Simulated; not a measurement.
# AlH₂− (singlet): one geometry, many settings at a displaced geometry (v2)

Aim: run AlH₂− (singlet) at one geometry under a spread of methods and options, and see what each costs and gives.

The runs use an electronic-structure code, Gaussian basis; the settings change from run to run.

9 further runs of the same task are left out: 4 that didn't finish, 5 set aside as unsound or not needed.

**1. The geometry**

The geometry is a PBE0/def2-TZVPD stationary point (not a proven minimum) with its atoms shifted at random (size 0.100 Å).

3 atoms, charge -1, spin multiplicity 1.

Atoms are counted from 1 here; the program's logs count them from 0.

Bond lengths: Al1–H2 1.702 Å, Al1–H3 1.685 Å. Angles: H2–Al1–H3 93.1°.

**2. CCSD(T)/6-31G***

in.yaml reads:

```yaml
crystal:
  periodic: [false, false, false]
  atoms:
    - {symbol: Al, position_ang: [0.008799, -0.080504, -0.000522]}
    - {symbol: H, position_ang: [-0.156076, 1.093710, -1.221809]}
    - {symbol: H, position_ang: [-0.079455, 1.061287, 1.235772]}
basis:
  gaussian: {orbitals: "6-31G*", point_charges: [{charge: 0.50, position_ang: [3.502, 0.741, -0.438]}]}
total_charge: -1
magnetization: {spin_polarized: false}
hamiltonian: {xc: {name: PBE}}
correlation: {method: ccsd_t, electrons: all}
scf: {omitted_lower_state_checks: [cluster_reference]}
```

Started as:

```sh
> dft run in.yaml --threads 1 --pin off --events-out ev --progress --plain --max-ram 2393MiB
```

The log of the run, cut to the lines that bear on the results:

```text
Functional definition: PBE
  name "PBE"
  cite "Perdew, Burke & Ernzerhof, Phys. Rev. Lett. 77, 3865 (1996) doi:10.1103/PhysRevLett.77.3865"
  parent pbe
[...]
229 factors; integrals over basis functions are off by at most 5.6e-4 eV
[...]
mean field -6625.67110567 eV, -243.4889220921 hartree, gradient 1.9e-6 eV, S^2 0.000000; 0 other end points of the search recorded, 0 dependent functions left out; unrestricted orbitals would lower it
reference -6613.94160756 eV, -243.0578709872 hartree; 8, 8 occupied and 15, 15 virtual orbitals, 229 factors
second order -1.92807005 eV of doubles, -0.20855882 eV of singles
cycle   1  -2.45010603 eV  change   -3.2e-1 eV  update   6.1e-2
[...]
cycle  10  -2.63822708 eV  change   -3.7e-6 eV  update   1.6e-5
perturbative correction -0.05710519 eV, -0.0020985771 hartree
Total energy: -6616.63693983 eV, -243.1569226212 hartree
Checks for a lower state left out: cluster_reference
```

Run time: 2.2 s. Hardware: 1 thread of Intel Xeon at 2.50GHz, shared host.

From the report: correlation -2.6953 eV; T1 0.012; largest double amplitude 0.13. The orbitals are Kohn-Sham ones, so correlation energy and T1 don't compare with those on Hartree-Fock orbitals.

**3. MRCISD+Q(4,2)/STO-3G**

in.yaml reads:

```yaml
crystal:
  periodic: [false, false, false]
  atoms:
    - {symbol: Al, position_ang: [0.008799, -0.080504, -0.000522]}
    - {symbol: H, position_ang: [-0.156076, 1.093710, -1.221809]}
    - {symbol: H, position_ang: [-0.079455, 1.061287, 1.235772]}
basis:
  gaussian: {orbitals: STO-3G}
total_charge: -1
correlation: {method: fic_mrcisd_q, electrons: outside_noble_gas, active_space: {window: {electrons: 4, orbitals: 2}}}
```

Launched as before.

The log of the run, cut to the lines that bear on the results:

```text
Functional definition: HF
  name "HF"
  cite "Fock, Z. Phys. 61, 126 (1930) doi:10.1007/BF01340294"
  parent pbe
[...]
116 factors; integrals over basis functions are off by at most 1.0e-5 eV
[...]
mean field -6525.90821899 eV, -239.8227036285 hartree, gradient 5.6e-7 eV, S^2 0.000000; 0 other end points of the search recorded, 0 dependent functions left out
reference -6525.90821899 eV, -239.8227036285 hartree; 8, 8 occupied and 3, 3 virtual orbitals, 116 factors
state -6525.90821899 eV, -239.8227036285 hartree
contracted CI cycle   1: correlation 0.00000000 eV, 0.0000000000 hartree, residual 5.89e0 eV
contracted CI cycle   2: correlation -1.10060516 eV, -0.0404464936 hartree, residual 1.30e0 eV
contracted CI cycle   3: correlation -1.16992541 eV, -0.0429939658 hartree, residual 3.86e-1 eV
contracted CI cycle   4: correlation -1.17790937 eV, -0.0432873709 hartree, residual 1.38e-1 eV
contracted CI cycle   5: correlation -1.17867897 eV, -0.0433156533 hartree, residual 4.26e-2 eV
contracted CI cycle   6: correlation -1.17874555 eV, -0.0433181000 hartree, residual 1.08e-2 eV
contracted CI cycle   7: correlation -1.17874963 eV, -0.0433182499 hartree, residual 1.71e-3 eV
contracted CI cycle   8: correlation -1.17874972 eV, -0.0433182533 hartree, residual 3.96e-4 eV
state -6525.90821899 eV, -239.8227036285 hartree; corrected -6527.14349045 eV, -239.8680990174 hartree
WARN: 2 active orbitals are nearly empty or full. The corrections depend on them more than the energy does, and are more stable in an active space without them
Total energy: -6527.14349045 eV, -239.8680990174 hartree
```

Wall time 1.3 s (1 thread of Intel Xeon at 2.50GHz, shared host).

From the report: 1 determinant; active occupations 2.00, 2.00. The report marks this result as in doubt.

**4. CCSD(T)/x2c-TZVPPall**

in.yaml reads:

```yaml
crystal:
  periodic: [false, false, false]
  atoms:
    - {symbol: Al, position_ang: [0.008799, -0.080504, -0.000522]}
    - {symbol: H, position_ang: [-0.156076, 1.093710, -1.221809]}
    - {symbol: H, position_ang: [-0.079455, 1.061287, 1.235772]}
basis:
  gaussian: {orbitals: x2c-TZVPPall}
total_charge: -1
magnetization: {spin_polarized: false}
hamiltonian: {xc: {name: PBE0}}
correlation: {method: ccsd_t, electrons: outside_noble_gas}
scf: {omitted_lower_state_checks: [cluster_reference]}
output: {forces: true}
```

Same command.

The log of the run, cut to the lines that bear on the results:

```text
Functional definition: PBE0
  name "PBE0"
  cite "Adamo & Barone, J. Chem. Phys. 110, 6158 (1999) doi:10.1063/1.478522"
  cite "Perdew, Burke & Ernzerhof, Phys. Rev. Lett. 77, 3865 (1996) doi:10.1103/PhysRevLett.77.3865"
  parent pbe
[...]
394 factors; integrals over basis functions are off by at most 1.1e-3 eV
[...]
mean field -6637.25580035 eV, -243.9146517693 hartree, gradient 4.3e-6 eV, S^2 0.000000; 0 other end points of the search recorded, 0 dependent functions left out; unrestricted orbitals would lower it
5 core orbitals not correlated: weight in the atoms' cores, before any rotation towards them, 1.000 or more for the frozen orbitals, at most 0.000 for the correlated occupied ones
reference -6624.77179127 eV, -243.4558728975 hartree; 3, 3 occupied and 62, 62 virtual orbitals, 394 factors
second order -2.70274350 eV of doubles, -0.08446191 eV of singles
cycle   1  -3.22194643 eV  change   -4.4e-1 eV  update   6.6e-2
[...]
cycle  11  -3.44186688 eV  change   -4.6e-7 eV  update   1.3e-6
perturbative correction -0.09234201 eV, -0.0033935062 hartree
[...]
Total energy: -6628.30600015 eV, -243.5857526785 hartree
Relativity: scalar
Atom 0 at     0.008799    -0.080504    -0.000522 Å, force    -0.003694     0.007730    -0.095777 eV/Å
Atom 1 at    -0.156076     1.093710    -1.221809 Å, force     0.005623    -0.048524     0.010437 eV/Å
Atom 2 at    -0.079455     1.061287     1.235772 Å, force    -0.001929     0.040795     0.085340 eV/Å
Dipole moment:    -0.006475     0.062220     0.011354 e Å
Checks for a lower state left out: cluster_reference
```

Wall time 10 s (1 thread of Intel Xeon at 2.50GHz, shared host).

From the report: correlation -3.5342 eV; T1 0.015; largest double amplitude 0.12. The orbitals are Kohn-Sham ones, so correlation energy and T1 don't compare with those on Hartree-Fock orbitals.

**5. FCI/6-31G**

in.yaml reads:

```yaml
crystal:
  periodic: [false, false, false]
  atoms:
    - {symbol: Al, position_ang: [0.008799, -0.080504, -0.000522]}
    - {symbol: H, position_ang: [-0.156076, 1.093710, -1.221809]}
    - {symbol: H, position_ang: [-0.079455, 1.061287, 1.235772]}
basis:
  gaussian: {orbitals: 6-31G, point_charges: [{charge: -0.50, position_ang: [4.210, -0.224, -0.183]}]}
total_charge: -1
correlation: {method: fci, electrons: outside_noble_gas}
output: {forces: true}
```

Same command.

The log of the run, cut to the lines that bear on the results:

```text
Functional definition: HF
  name "HF"
  cite "Fock, Z. Phys. 61, 126 (1930) doi:10.1007/BF01340294"
  parent pbe
[...]
344 factors; integrals over basis functions are off by at most 1.0e-7 eV
[...]
mean field -6610.57554319 eV, -242.9341704033 hartree, gradient 3.9e-6 eV, S^2 0.000000; 0 other end points of the search recorded, 0 dependent functions left out; unrestricted orbitals would lower it
5 core orbitals not correlated: weight in the atoms' cores, before any rotation towards them, 1.000 or more for the frozen orbitals, at most 0.000 for the correlated occupied ones
reference -6610.57554319 eV, -242.9341704033 hartree; 3, 3 occupied and 9, 9 virtual orbitals, 344 factors
state -6612.16517260 eV, -242.9925882066 hartree
[...]
Total energy: -6612.16517260 eV, -242.9925882066 hartree
Atom 0 at     0.008799    -0.080504    -0.000522 Å, force    -0.287330    -0.745051    -0.105341 eV/Å
Atom 1 at    -0.156076     1.093710    -1.221809 Å, force     0.014552     0.311149    -0.384820 eV/Å
Atom 2 at    -0.079455     1.061287     1.235772 Å, force     0.037128     0.407032     0.498335 eV/Å
Dipole moment:     0.203690     0.212125     0.003128 e Å
```

It took 1.6 s on 1 thread of Intel Xeon at 2.50GHz, shared host.

From the report: 48,400 determinants.

**6. MRCISD+Q(6,6)/def2-mTZVP**

in.yaml reads:

```yaml
crystal:
  periodic: [false, false, false]
  atoms:
    - {symbol: Al, position_ang: [0.008799, -0.080504, -0.000522]}
    - {symbol: H, position_ang: [-0.156076, 1.093710, -1.221809]}
    - {symbol: H, position_ang: [-0.079455, 1.061287, 1.235772]}
basis:
  gaussian: {orbitals: def2-mTZVP}
total_charge: -1
correlation: {method: fic_mrcisd_q, electrons: outside_noble_gas, active_space: {window: {electrons: 6, orbitals: 6}}}
```

Same command.

The log of the run, cut to the lines that bear on the results:

```text
Functional definition: HF
  name "HF"
  cite "Fock, Z. Phys. 61, 126 (1930) doi:10.1007/BF01340294"
  parent pbe
[...]
266 factors; integrals over basis functions are off by at most 5.6e-4 eV
[...]
mean field -6612.93527052 eV, -243.0208887831 hartree, gradient 2.4e-6 eV, S^2 0.000000; 0 other end points of the search recorded, 0 dependent functions left out; unrestricted orbitals would lower it
reference -6612.93527052 eV, -243.0208887831 hartree; 8, 8 occupied and 20, 20 virtual orbitals, 266 factors
state -6614.02232284 eV, -243.0608372192 hartree
contracted CI cycle   1: correlation 0.00000000 eV, 0.0000000000 hartree, residual 6.12e0 eV
contracted CI cycle   2: correlation -0.82558656 eV, -0.0303397464 hartree, residual 1.97e0 eV
contracted CI cycle   3: correlation -0.89199782 eV, -0.0327803151 hartree, residual 5.57e-1 eV
contracted CI cycle   4: correlation -0.89799984 eV, -0.0330008854 hartree, residual 2.40e-1 eV
contracted CI cycle   5: correlation -0.89889157 eV, -0.0330336560 hartree, residual 6.47e-2 eV
contracted CI cycle   6: correlation -0.89897504 eV, -0.0330367233 hartree, residual 2.29e-2 eV
contracted CI cycle   7: correlation -0.89898492 eV, -0.0330370865 hartree, residual 7.57e-3 eV
contracted CI cycle   8: correlation -0.89898592 eV, -0.0330371230 hartree, residual 2.43e-3 eV
contracted CI cycle   9: correlation -0.89898602 eV, -0.0330371268 hartree, residual 7.71e-4 eV
state -6614.02232284 eV, -243.0608372192 hartree; corrected -6614.94746734 eV, -243.0948356524 hartree
Total energy: -6614.94746734 eV, -243.0948356524 hartree
```

It took 2.4 s on 1 thread of Intel Xeon at 2.50GHz, shared host.

From the report: 200 determinants; active occupations 1.98, 1.97, 1.93, 0.07, 0.02, 0.02.

**7. CISD/cc-pVTZ**

in.yaml reads:

```yaml
crystal:
  periodic: [false, false, false]
  atoms:
    - {symbol: Al, position_ang: [0.008799, -0.080504, -0.000522]}
    - {symbol: H, position_ang: [-0.156076, 1.093710, -1.221809]}
    - {symbol: H, position_ang: [-0.079455, 1.061287, 1.235772]}
basis:
  gaussian: {orbitals: cc-pVTZ}
total_charge: -1
correlation: {active_space: {ras: {orbitals: [8, 0, 54], electrons: 16, max_holes: 2, max_particles: 2}, fixed_orbitals: true}}
```

The command is unchanged.

The log of the run:

```text
Functional definition: HF
  name "HF"
  cite "Fock, Z. Phys. 61, 126 (1930) doi:10.1007/BF01340294"
  parent pbe
  exchange = exact_x
  correlation = 0
367 factors; integrals over basis functions are off by at most 9.3e-4 eV
mean field evaluation 1: about -6612.7709 eV, gradient 8.1e0 eV
mean field evaluation 2: about -6612.7725 eV, gradient 8.1e0 eV
mean field evaluation 4: about -6613.2279 eV, gradient 7.5e-1 eV
mean field evaluation 8: about -6613.2313 eV, gradient 1.9e-3 eV
mean field -6613.23125983 eV, -243.0317661897 hartree, gradient 2.3e-6 eV, S^2 0.000000; 0 other end points of the search recorded, 0 dependent functions left out
reference -6613.23125983 eV, -243.0317661897 hartree; 8, 8 occupied and 54, 54 virtual orbitals, 367 factors
state -6617.97069219 eV, -243.2059371164 hartree
Total energy: -6617.97069219 eV, -243.2059371164 hartree
```

Run time: 17 s. Hardware: 1 thread of Intel Xeon at 2.50GHz, shared host.

From the report: 141,643 determinants.

**8. The runs in one table**

 † marks a result that the program doubts.

| level | correlated | functions | energy (eV) | time |
| --- | --- | --- | --- | --- |
| CCSD(T)/6-31G* (beside a point charge, on PBE orbitals) | all | 23 | -6616.6369 | 2.2 s |
| MRCISD+Q(4,2)/STO-3G † | outside noble gas | 11 | -6527.1435 | 1.3 s |
| CCSD(T)/x2c-TZVPPall (on PBE0 orbitals) | outside noble gas | 70 | -6628.3060 | 10 s |
| FCI/6-31G (beside a point charge) | outside noble gas | 17 | -6612.1652 | 1.6 s |
| MRCISD+Q(6,6)/def2-mTZVP | outside noble gas | 28 | -6614.9475 | 2.4 s |
| CISD/cc-pVTZ | all | 62 | -6617.9707 | 17 s |

**9. Summary of results**

| quantity | value |
| --- | --- |
| runs | 6 |
| quickest | MRCISD+Q(4,2)/STO-3G †, 1.3 s |
| slowest | CISD/cc-pVTZ, 17 s |

**Reading.** Total energies in different bases, with other cores or another treatment of relativity can't be set against each other. CISD/cc-pVTZ took 13 times as long as MRCISD+Q(4,2)/STO-3G †; the jobs differ in more than the method.
